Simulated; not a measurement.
Rock-salt ScN, treated with HSE06 (plane waves, PAW).

Run with plane-wave cutoff 460 eV, 10×10×10 k mesh, Fermi–Dirac smearing 0.01 eV, scalar-relativistic PAW data made under PBE.

Cell (measured lattice):

ScN is taken in the cubic space group Fm-3m (No. 225), the rock salt structure, Pearson symbol cF8. Lattice parameters: a = b = c = 4.501 Å, α = β = γ = 90.00°. Sc on 4a is coordinated by 6 N at 2.251 Å (octahedral). N on 4b has 6 Sc at 2.251 Å (octahedral). (Neighbours: up to the widest gap in distance over summed covalent radii, below 1.35, at either atom; cation-cation and far metal-metal contacts left out.)
(The calculation used a cell of 2 atoms; values per cell refer to that cell.)

Task: Give the computed band gap, smallest direct gap on the k points sampled and direct gap at Γ.

Result: 
* **band gap**: 0.92 eV (on the SCF k mesh) (indirect)
* **smallest direct gap on the k points sampled**: 2.01 eV
* **direct gap at Γ**: 3.74 eV

Measured, for comparison: band gap 0.9 ± 0.1 eV (temperature not stated, no zero-point or thermal correction, indirect Γ-X, our sources range from 0.90 to 1.30; as tabulated in Qteish et al. (2006), arXiv:cond-mat/0611435).

Note: cell and atoms aren't relaxed at this level (pressure -1.8 GPa).

Computed values are for the static lattice.

The result took roughly 100 core-seconds.
